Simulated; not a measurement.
# Si2P (quartet): PBE, r2SCAN, PBE0, B3LYP over vertical spin and charge gaps and displaced geometries, cc-pVDZ, part 2 of 3

Gaussian basis; cc-pVDZ, all electrons in the functionals. Earlier steps stand in the parts before.

### 15 r2SCAN, displaced geometry v2

in.yaml reads:

```yaml
crystal:
  periodic: [false, false, false]
  atoms:
    - {symbol: P, position_ang: [0.084376, 0.005225, -2.148902]}
    - {symbol: Si, position_ang: [-0.080498, 0.013599, -0.035109]}
    - {symbol: Si, position_ang: [-0.003878, -0.018825, 2.184011]}
basis:
  gaussian: {orbitals: cc-pVDZ}
magnetization: {spin_polarized: true, initial_magnetization: 3}
hamiltonian: {xc: {name: r2SCAN}}
output: {forces: true}
```

Command:

```bash
> dft run in.yaml --threads 1 --pin off --events-out ev --progress --plain --max-ram 2393MiB
```

The program printed:

```text
Functional definition: r2SCAN
  name "r2SCAN"
  cite "Furness, Kaplan, Ning, Perdew & Sun, J. Phys. Chem. Lett. 11, 8208 (2020) doi:10.1021/acs.jpclett.0c02405"
  cite "Furness, Kaplan, Ning, Perdew & Sun, J. Phys. Chem. Lett. 11, 9248 (2020) doi:10.1021/acs.jpclett.0c03077"
  parent r2scan
  parameter k0 = 0.174
  parameter k1 = 0.065
  parameter a1 = 4.9479
  exchange = r2scan_x(k0 = k0, k1 = k1, a1 = a1)
  correlation = r2scan_c
562 factors; integrals over basis functions are off by at most 7.6e-4 eV
mean field evaluation 1: about -25037.2823 eV, gradient 6.8e0 eV
mean field evaluation 2: about -25036.7161 eV, gradient 1.0e1 eV
mean field evaluation 4: about -25037.7763 eV, gradient 9.4e-1 eV
mean field evaluation 8: about -25037.7865 eV, gradient 7.5e-2 eV
mean field evaluation 16: about -25037.7867 eV, gradient 6.3e-5 eV
mean field evaluation 32: about -25037.7867 eV, gradient 7.2e-7 eV
mean field evaluation 64: about -25037.7848 eV, gradient 2.8e-1 eV
mean field evaluation 96: about -25037.7864 eV, gradient 2.8e-2 eV
mean field -25037.78665207 eV, -920.1216882421 hartree, gradient 1.5e-10 eV, S^2 3.792215; 7 other end points of the search recorded, 0 dependent functions left out
the calculation of the forces begins
reference -25037.78666149 eV, -920.1216885883 hartree; 23, 20 occupied and 31, 34 virtual orbitals, 562 factors
Total energy: -25037.78666149 eV, -920.1216885883 hartree
Atom 0 at     0.084376     0.005225    -2.148902 Å, force    -0.015743     0.005137    -0.284799 eV/Å
Atom 1 at    -0.080498     0.013599    -0.035109 Å, force     0.039805    -0.005987    -0.065443 eV/Å
Atom 2 at    -0.003878    -0.018825     2.184011 Å, force    -0.024062     0.000850     0.350242 eV/Å
Dipole moment:    -0.013098     0.001741     0.047197 e Å
```

Run time: 87 s. Hardware: 1 thread of Arm Neoverse V1, shared host.

From the report: ⟨S²⟩ of the determinant 3.792 (pure quartet: 3.75).

From charge 0, quartet: -0.001 eV.

### 16 PBE0, charge 0, quartet

in.yaml reads:

```yaml
crystal:
  periodic: [false, false, false]
  atoms:
    - {symbol: P, position_ang: [0.000000, 0.000000, -2.143900]}
    - {symbol: Si, position_ang: [0.000000, 0.000000, -0.041700]}
    - {symbol: Si, position_ang: [0.000000, 0.000000, 2.185600]}
basis:
  gaussian: {orbitals: cc-pVDZ}
magnetization: {spin_polarized: true, initial_magnetization: 3}
hamiltonian: {xc: {name: PBE0}}
output: {forces: true, orbitals: {seedname: orbitals}}
```

The command is unchanged.

The program printed:

```text
Functional definition: PBE0
  name "PBE0"
  cite "Adamo & Barone, J. Chem. Phys. 110, 6158 (1999) doi:10.1063/1.478522"
  cite "Perdew, Burke & Ernzerhof, Phys. Rev. Lett. 77, 3865 (1996) doi:10.1103/PhysRevLett.77.3865"
  parent pbe
  parameter a = 0.25
  parameter kappa = 0.804
  parameter beta = 0.06672455060314922
  exchange = (1 - a)*pbe_x(kappa = kappa, mu = beta*pi^2/3) + a*exact_x
  correlation = pbe_c(beta = beta)
562 factors; integrals over basis functions are off by at most 7.5e-4 eV
mean field evaluation 1: about -25029.3338 eV, gradient 6.0e0 eV
mean field evaluation 2: about -25029.0825 eV, gradient 8.0e0 eV
mean field evaluation 4: about -25029.7266 eV, gradient 5.9e-1 eV
mean field evaluation 8: about -25029.8178 eV, gradient 6.8e-2 eV
mean field evaluation 16: about -25029.8179 eV, gradient 2.4e-4 eV
mean field -25029.81793074 eV, -919.8288431349 hartree, gradient 4.0e-5 eV, S^2 3.788568; 1 other end points of the search recorded, 0 dependent functions left out
the calculation of the forces begins
reference -25029.81795381 eV, -919.8288439827 hartree; 23, 20 occupied and 31, 34 virtual orbitals, 562 factors
Total energy: -25029.81795381 eV, -919.8288439827 hartree
Atom 0 at     0.000000     0.000000    -2.143900 Å, force    -0.000000    -0.000000    -0.414286 eV/Å
Atom 1 at     0.000000     0.000000    -0.041700 Å, force     0.000000    -0.000000     0.205062 eV/Å
Atom 2 at     0.000000     0.000000     2.185600 Å, force     0.000000     0.000000     0.209224 eV/Å
Dipole moment:    -0.000000    -0.000000     0.057818 e Å
```

Run time: 3.5 s. Hardware: 1 thread of Arm Neoverse V1, shared host.

From the report: ⟨S²⟩ of the determinant 3.789 (pure quartet: 3.75).

### 17 PBE0, charge 0, doublet

in.yaml: that of step 16 with these lines changed.

```diff
@@ -8,3 +8,3 @@
   gaussian: {orbitals: cc-pVDZ}
-magnetization: {spin_polarized: true, initial_magnetization: 3}
+magnetization: {spin_polarized: true, initial_magnetization: 1}
 hamiltonian: {xc: {name: PBE0}}
```

Launched as before.

The program printed:

```text
Functional definition: PBE0
  name "PBE0"
  cite "Adamo & Barone, J. Chem. Phys. 110, 6158 (1999) doi:10.1063/1.478522"
  cite "Perdew, Burke & Ernzerhof, Phys. Rev. Lett. 77, 3865 (1996) doi:10.1103/PhysRevLett.77.3865"
  parent pbe
  parameter a = 0.25
  parameter kappa = 0.804
  parameter beta = 0.06672455060314922
  exchange = (1 - a)*pbe_x(kappa = kappa, mu = beta*pi^2/3) + a*exact_x
  correlation = pbe_c(beta = beta)
562 factors; integrals over basis functions are off by at most 7.5e-4 eV
mean field evaluation 1: about -25028.1597 eV, gradient 1.4e1 eV
mean field evaluation 2: about -24993.2224 eV, gradient 5.7e1 eV
mean field evaluation 4: about -25030.1369 eV, gradient 2.6e0 eV
mean field evaluation 8: about -25030.2779 eV, gradient 3.2e-1 eV
mean field evaluation 16: about -25030.3292 eV, gradient 6.8e-2 eV
mean field evaluation 32: about -25029.6109 eV, gradient 6.3e-1 eV
mean field evaluation 64: about -25030.3306 eV, gradient 1.6e-5 eV
mean field -25030.33059511 eV, -919.8476832029 hartree, gradient 1.6e-5 eV, S^2 1.163453; 9 other end points of the search recorded, 0 dependent functions left out
the calculation of the forces begins
reference -25030.33061650 eV, -919.8476839888 hartree; 22, 21 occupied and 32, 33 virtual orbitals, 562 factors
Total energy: -25030.33061650 eV, -919.8476839888 hartree
Atom 0 at     0.000000     0.000000    -2.143900 Å, force    -0.000000    -0.000000     1.138083 eV/Å
Atom 1 at     0.000000     0.000000    -0.041700 Å, force     0.000000    -0.000000    -1.397470 eV/Å
Atom 2 at     0.000000     0.000000     2.185600 Å, force    -0.000000     0.000000     0.259387 eV/Å
Dipole moment:    -0.000000    -0.000000     0.297970 e Å
```

Run time: 11 s. Hardware: 1 thread of Arm Neoverse V1, shared host.

From the report: ⟨S²⟩ of the determinant 1.163 (pure doublet: 0.75).

From charge 0, quartet: -0.513 eV.

### 18 PBE0, charge 0, sextet

in.yaml: that of step 17 with these lines changed.

```diff
@@ -8,4 +8,4 @@
   gaussian: {orbitals: cc-pVDZ}
-magnetization: {spin_polarized: true, initial_magnetization: 1}
+magnetization: {spin_polarized: true, initial_magnetization: 5}
 hamiltonian: {xc: {name: PBE0}}
-output: {forces: true, orbitals: {seedname: orbitals}}
+output: {orbitals: {seedname: orbitals}}
```

Launched as before.

The program printed, cut to the lines that bear on the results:

```text
Functional definition: PBE0
  name "PBE0"
  cite "Adamo & Barone, J. Chem. Phys. 110, 6158 (1999) doi:10.1063/1.478522"
  cite "Perdew, Burke & Ernzerhof, Phys. Rev. Lett. 77, 3865 (1996) doi:10.1103/PhysRevLett.77.3865"
  parent pbe
[...]
562 factors; integrals over basis functions are off by at most 7.5e-4 eV
[...]
mean field -25026.84162762 eV, -919.7194660125 hartree, gradient 1.7e-6 eV, S^2 8.783488; 8 other end points of the search recorded, 0 dependent functions left out
reference -25026.84165112 eV, -919.7194668761 hartree; 24, 19 occupied and 30, 35 virtual orbitals, 562 factors
Total energy: -25026.84165112 eV, -919.7194668761 hartree
```

Run time: 10 s. Hardware: 1 thread of Arm Neoverse V1, shared host.

From the report: ⟨S²⟩ of the determinant 8.783 (pure sextet: 8.75).

From charge 0, quartet: +2.976 eV.

### 19 PBE0, charge 1, triplet

in.yaml: that of step 18 with these lines changed.

```diff
@@ -8,3 +8,4 @@
   gaussian: {orbitals: cc-pVDZ}
-magnetization: {spin_polarized: true, initial_magnetization: 5}
+total_charge: 1
+magnetization: {spin_polarized: true, initial_magnetization: 2}
 hamiltonian: {xc: {name: PBE0}}
```

Launched as before.

The program printed, cut to the lines that bear on the results:

```text
Functional definition: PBE0
  name "PBE0"
  cite "Adamo & Barone, J. Chem. Phys. 110, 6158 (1999) doi:10.1063/1.478522"
  cite "Perdew, Burke & Ernzerhof, Phys. Rev. Lett. 77, 3865 (1996) doi:10.1103/PhysRevLett.77.3865"
  parent pbe
[...]
562 factors; integrals over basis functions are off by at most 7.5e-4 eV
[...]
mean field -25021.87767180 eV, -919.5370440007 hartree, gradient 2.4e-5 eV, S^2 2.225532; 6 other end points of the search recorded, 0 dependent functions left out
reference -25021.87769413 eV, -919.5370448216 hartree; 22, 20 occupied and 32, 34 virtual orbitals, 562 factors
Total energy: -25021.87769413 eV, -919.5370448216 hartree
```

Run time: 11 s. Hardware: 1 thread of Arm Neoverse V1, shared host.

From the report: ⟨S²⟩ of the determinant 2.226 (pure triplet: 2.00).

From charge 0, quartet: +7.940 eV.

The fields below are evaluated on a grid from the run's orbitals.

Frontier orbitals at PBE0/cc-pVDZ (alpha spin), with the share of their density that lies nearest to each atom:

```csv
orbital,energy (eV),lies on
HOMO,-11.89,Si3 55 %; P1 24 %; Si2 21 %
LUMO,-9.66,Si3 58 %; Si2 26 %; P1 16 %
```

ELF in a plane through or near 3 of the atoms.

Ten even steps from ' ' (0.00) to '@' (0.99):
```
                                                        
                                    ....::::..          
        ....::::..          ........::--==++==--..      
        ::======--....  ....::--------**######**::..    
      ..==++**++==::......::--====--==##%%%%%%##==..    
    ..--**##%%##**==--------++****++**%%%%@@@@@@**--    
    ::++%%@@@@%%##**++++==--++############@@@@@@%%++..  
    --**@@@@%%--::**####::  ..++%%%%++....##@@@@@@##..  
    ==##@@@@++----==%%%%..++--..%%%%::==++..%%@@@@%%::  
    ==##@@@@..##%%::%%##::%%##  %%##..%%##..##@@@@%%::  
    ==##@@@@..##%%::%%##--%%##  %%##..%%**..##@@@@%%::  
    ==##@@@@========%%%%..**--..%%%%::++**..%%@@@@%%::  
    --**@@@@%%--::**####::....++%%%%++::::**@@@@@@##..  
    ::++%%@@@@%%##**++++==--++########**##@@@@@@%%++..  
    ..--**##%%##**==--------++****++**%%%%@@@@@@**--    
      ..==++**++==::......::--====--==##%%%%%%##==..    
        ::======--....  ....::--------**######**::..    
        ....::::..          ........::--==++==--        
                                    ....::::..          
                                                        
```
The map spans 9.6 Å across and 5.2 Å up, centred on the molecule. Atoms in the plane (x, y in Å): P1 (-2.1, 0.0), Si2 (0.0, 0.0), Si3 (2.2, 0.0).

log10 of the density (e/Å³) in the same plane.

Ten even steps from ' ' (-4.0) to '@' (1.8):
```
        ......::::......::::::::::::::::::::::....      
      ..::::::::::::::::::::::::::::------::::::....    
    ..::::--------------------------------------::....  
  ..::::----==========--====================----::::....
  ..::::--====================================----::....
  ..::--====++++++++++++++++++++++++++++++++====----::..
..::----==++++****++++++++++++++++++++++++++++====--::..
..::--==++++********************************++++==--::::
..::--==++****%%%%********%%##********%%%%****++==--::::
..::--==++**##@@@@##****##@@@@********@@@@##**++==--::::
..::--==++**##@@@@##****##@@@@********@@@@##**++====::::
..::--==++****%%%%********%%##********%%%%****++==--::::
..::--==++++********************************++++==--::::
..::----==++++****++++++++++++++++++++++**++++====--::..
  ..::--====++++++++++++++++++++++++++++++++====----::..
  ..::::--====================================----::....
  ..::::----================================----::::....
    ..::::--------------------------------------::....  
      ..::::::::::::::::::::::::::::------::::::....    
        ................::::::::::::::::::::::....      
```
The map spans 9.6 Å across and 5.2 Å up, centred on the molecule. Atoms in the plane (x, y in Å): P1 (-2.1, 0.0), Si2 (0.0, 0.0), Si3 (2.2, 0.0).

On the surface of density 0.002 e/bohr³ the electrostatic potential runs from 4.34 V near P1 to 6.72 V near Si3.

The spin density lies nearest to P1 50 %; Si2, Si3 about 25 % each.

### 20 PBE0, charge 1, quintet

in.yaml: that of step 19 with these lines changed.

```diff
@@ -9,3 +9,3 @@
 total_charge: 1
-magnetization: {spin_polarized: true, initial_magnetization: 2}
+magnetization: {spin_polarized: true, initial_magnetization: 4}
 hamiltonian: {xc: {name: PBE0}}
```

The command is unchanged.

The program printed, cut to the lines that bear on the results:

```text
Functional definition: PBE0
  name "PBE0"
  cite "Adamo & Barone, J. Chem. Phys. 110, 6158 (1999) doi:10.1063/1.478522"
  cite "Perdew, Burke & Ernzerhof, Phys. Rev. Lett. 77, 3865 (1996) doi:10.1103/PhysRevLett.77.3865"
  parent pbe
[...]
562 factors; integrals over basis functions are off by at most 7.5e-4 eV
[...]
mean field -25021.29888095 eV, -919.5157738294 hartree, gradient 1.4e-5 eV, S^2 6.023190; 2 other end points of the search recorded, 0 dependent functions left out
reference -25021.29890537 eV, -919.5157747266 hartree; 23, 19 occupied and 31, 35 virtual orbitals, 562 factors
Total energy: -25021.29890537 eV, -919.5157747266 hartree
```

Wall time 6 s (1 thread of Arm Neoverse V1, shared host).

From the report: ⟨S²⟩ of the determinant 6.023 (pure quintet: 6.00).

From charge 0, quartet: +8.519 eV.

Orbitals, density, ELF and potential are computed afterwards from the orbital file.

Frontier orbitals at PBE0/cc-pVDZ (alpha spin), with the share of their density that lies nearest to each atom:

```csv
orbital,energy (eV),lies on
HOMO-1,-11.77,Si3 45 %; Si2 31 %; P1 24 %
HOMO,-11.77,Si3 45 %; Si2 31 %; P1 24 %
LUMO,-7.46,Si3 48 %; Si2 37 %; P1 14 %
```

ELF in a plane through or near 3 of the atoms.

Ten even steps from '0' (0.00) to '9' (0.98):
```
0000000000000000000000000000
0000000000000011000011000000
0000112210000122111223210000
0000244431101244322456641000
0001356652112355433567763100
0013678774334467645688985200
0024889876665468766669998500
0036898326783016875116999710
0037995334881531872451899820
0047991783882870871871799820
0047991783883870871861699820
0037994444881631872561899820
0036898326773125874116999710
0024889876665468766569998500
0013678774334467645689985200
0001356652112355433567763100
0000244431101244322456541000
0000112210000122111223210000
0000000000000011000011000000
0000000000000000000000000000
```
The map spans 9.6 Å across and 5.2 Å up, centred on the molecule. Atoms in the plane (x, y in Å): P1 (-2.1, 0.0), Si2 (0.0, 0.0), Si3 (2.2, 0.0).

On the surface of density 0.002 e/bohr³ the electrostatic potential runs from 4.39 V near P1 to 6.50 V near Si2.

The spin density lies nearest to P1 43 %; Si2 33 %; Si3 24 %.

### 21 PBE0, displaced geometry v1

in.yaml reads:

```yaml
crystal:
  periodic: [false, false, false]
  atoms:
    - {symbol: P, position_ang: [-0.015433, -0.009008, -2.122260]}
    - {symbol: Si, position_ang: [-0.016266, -0.025151, -0.031213]}
    - {symbol: Si, position_ang: [0.031698, 0.034159, 2.153473]}
basis:
  gaussian: {orbitals: cc-pVDZ}
magnetization: {spin_polarized: true, initial_magnetization: 3}
hamiltonian: {xc: {name: PBE0}}
output: {forces: true, orbitals: {seedname: orbitals}}
```

Launched as before.

The program printed:

```text
Functional definition: PBE0
  name "PBE0"
  cite "Adamo & Barone, J. Chem. Phys. 110, 6158 (1999) doi:10.1063/1.478522"
  cite "Perdew, Burke & Ernzerhof, Phys. Rev. Lett. 77, 3865 (1996) doi:10.1103/PhysRevLett.77.3865"
  parent pbe
  parameter a = 0.25
  parameter kappa = 0.804
  parameter beta = 0.06672455060314922
  exchange = (1 - a)*pbe_x(kappa = kappa, mu = beta*pi^2/3) + a*exact_x
  correlation = pbe_c(beta = beta)
562 factors; integrals over basis functions are off by at most 7.7e-4 eV
mean field evaluation 1: about -25029.3248 eV, gradient 5.9e0 eV
mean field evaluation 2: about -25029.2621 eV, gradient 6.6e0 eV
mean field evaluation 4: about -25029.6963 eV, gradient 5.7e-1 eV
mean field evaluation 8: about -25029.7906 eV, gradient 5.0e-2 eV
mean field evaluation 16: about -25029.7907 eV, gradient 3.0e-4 eV
mean field evaluation 32: about -25029.7907 eV, gradient 2.4e-6 eV
mean field -25029.79067906 eV, -919.8278416541 hartree, gradient 1.5e-10 eV, S^2 3.787893; 3 other end points of the search recorded, 0 dependent functions left out
the calculation of the forces begins
reference -25029.79070213 eV, -919.8278425019 hartree; 23, 20 occupied and 31, 34 virtual orbitals, 562 factors
Total energy: -25029.79070213 eV, -919.8278425019 hartree
Atom 0 at    -0.015433    -0.009008    -2.122260 Å, force    -0.008048    -0.007646    -0.691299 eV/Å
Atom 1 at    -0.016266    -0.025151    -0.031213 Å, force    -0.001552    -0.001649    -0.108806 eV/Å
Atom 2 at     0.031698     0.034159     2.153473 Å, force     0.009600     0.009295     0.800105 eV/Å
Dipole moment:    -0.002027    -0.003482     0.045169 e Å
```

Wall time 25 s (1 thread of Arm Neoverse V1, shared host).

From the report: ⟨S²⟩ of the determinant 3.788 (pure quartet: 3.75).

From charge 0, quartet: +0.027 eV.

### 22 PBE0, displaced geometry v2

in.yaml reads:

```yaml
crystal:
  periodic: [false, false, false]
  atoms:
    - {symbol: P, position_ang: [0.084376, 0.005225, -2.148902]}
    - {symbol: Si, position_ang: [-0.080498, 0.013599, -0.035109]}
    - {symbol: Si, position_ang: [-0.003878, -0.018825, 2.184011]}
basis:
  gaussian: {orbitals: cc-pVDZ}
magnetization: {spin_polarized: true, initial_magnetization: 3}
hamiltonian: {xc: {name: PBE0}}
output: {forces: true, orbitals: {seedname: orbitals}}
```

Launched as before.

The program printed:

```text
Functional definition: PBE0
  name "PBE0"
  cite "Adamo & Barone, J. Chem. Phys. 110, 6158 (1999) doi:10.1063/1.478522"
  cite "Perdew, Burke & Ernzerhof, Phys. Rev. Lett. 77, 3865 (1996) doi:10.1103/PhysRevLett.77.3865"
  parent pbe
  parameter a = 0.25
  parameter kappa = 0.804
  parameter beta = 0.06672455060314922
  exchange = (1 - a)*pbe_x(kappa = kappa, mu = beta*pi^2/3) + a*exact_x
  correlation = pbe_c(beta = beta)
562 factors; integrals over basis functions are off by at most 7.6e-4 eV
mean field evaluation 1: about -25029.3363 eV, gradient 6.0e0 eV
mean field evaluation 2: about -25029.0900 eV, gradient 7.9e0 eV
mean field evaluation 4: about -25029.7253 eV, gradient 6.0e-1 eV
mean field evaluation 8: about -25029.8163 eV, gradient 6.3e-2 eV
mean field evaluation 16: about -25029.8164 eV, gradient 1.2e-4 eV
mean field evaluation 32: about -25029.8164 eV, gradient 5.0e-10 eV
mean field -25029.81642010 eV, -919.8287876196 hartree, gradient 2.7e-10 eV, S^2 3.792038; 2 other end points of the search recorded, 0 dependent functions left out
the calculation of the forces begins
reference -25029.81644343 eV, -919.8287884772 hartree; 23, 20 occupied and 31, 34 virtual orbitals, 562 factors
Total energy: -25029.81644343 eV, -919.8287884772 hartree
Atom 0 at     0.084376     0.005225    -2.148902 Å, force    -0.028218     0.005763    -0.124023 eV/Å
Atom 1 at    -0.080498     0.013599    -0.035109 Å, force     0.055037    -0.007796    -0.144565 eV/Å
Atom 2 at    -0.003878    -0.018825     2.184011 Å, force    -0.026820     0.002033     0.268588 eV/Å
Dipole moment:    -0.012318     0.001475     0.062643 e Å
```

Run time: 15 s. Hardware: 1 thread of Arm Neoverse V1, shared host.

From the report: ⟨S²⟩ of the determinant 3.792 (pure quartet: 3.75).

From charge 0, quartet: +0.002 eV.

### 23 B3LYP, charge 0, quartet

in.yaml reads:

```yaml
crystal:
  periodic: [false, false, false]
  atoms:
    - {symbol: P, position_ang: [0.000000, 0.000000, -2.143900]}
    - {symbol: Si, position_ang: [0.000000, 0.000000, -0.041700]}
    - {symbol: Si, position_ang: [0.000000, 0.000000, 2.185600]}
basis:
  gaussian: {orbitals: cc-pVDZ}
magnetization: {spin_polarized: true, initial_magnetization: 3}
hamiltonian: {xc: {name: B3LYP}}
```

Launched as before.

The program printed, cut to the lines that bear on the results:

```text
Functional definition: B3LYP
  name "B3LYP"
  cite "Stephens, Devlin, Chabalowski & Frisch, J. Phys. Chem. 98, 11623 (1994) doi:10.1021/j100096a001"
  cite "Becke, Phys. Rev. A 38, 3098 (1988) doi:10.1103/PhysRevA.38.3098"
  cite "Lee, Yang & Parr, Phys. Rev. B 37, 785 (1988) doi:10.1103/PhysRevB.37.785"
  cite "Vosko, Wilk & Nusair, Can. J. Phys. 58, 1200 (1980) doi:10.1139/p80-159"
[...]
562 factors; integrals over basis functions are off by at most 7.5e-4 eV
[...]
mean field -25041.22619064 eV, -920.2480889532 hartree, gradient 2.1e-5 eV, S^2 3.777262; 2 other end points of the search recorded, 0 dependent functions left out
reference -25041.22640257 eV, -920.2480967414 hartree; 23, 20 occupied and 31, 34 virtual orbitals, 562 factors
Total energy: -25041.22640257 eV, -920.2480967414 hartree
```

Run time: 3.8 s. Hardware: 1 thread of Arm Neoverse V1, shared host.

From the report: ⟨S²⟩ of the determinant 3.777 (pure quartet: 3.75).

### 24 B3LYP, charge 0, doublet

in.yaml: that of step 23 with these lines changed.

```diff
@@ -8,3 +8,3 @@
   gaussian: {orbitals: cc-pVDZ}
-magnetization: {spin_polarized: true, initial_magnetization: 3}
+magnetization: {spin_polarized: true, initial_magnetization: 1}
 hamiltonian: {xc: {name: B3LYP}}
```

Same command.

The program printed, cut to the lines that bear on the results:

```text
Functional definition: B3LYP
  name "B3LYP"
  cite "Stephens, Devlin, Chabalowski & Frisch, J. Phys. Chem. 98, 11623 (1994) doi:10.1021/j100096a001"
  cite "Becke, Phys. Rev. A 38, 3098 (1988) doi:10.1103/PhysRevA.38.3098"
  cite "Lee, Yang & Parr, Phys. Rev. B 37, 785 (1988) doi:10.1103/PhysRevB.37.785"
  cite "Vosko, Wilk & Nusair, Can. J. Phys. 58, 1200 (1980) doi:10.1139/p80-159"
[...]
562 factors; integrals over basis functions are off by at most 7.5e-4 eV
[...]
mean field -25041.87913878 eV, -920.2720843550 hartree, gradient 1.8e-5 eV, S^2 0.958000; 6 other end points of the search recorded, 0 dependent functions left out
reference -25041.87934480 eV, -920.2720919261 hartree; 22, 21 occupied and 32, 33 virtual orbitals, 562 factors
Total energy: -25041.87934480 eV, -920.2720919261 hartree
```

It took 11 s on 1 thread of Arm Neoverse V1, shared host.

From the report: ⟨S²⟩ of the determinant 0.958 (pure doublet: 0.75).

From charge 0, quartet: -0.653 eV.

(Part 2 of 3 ends here.)
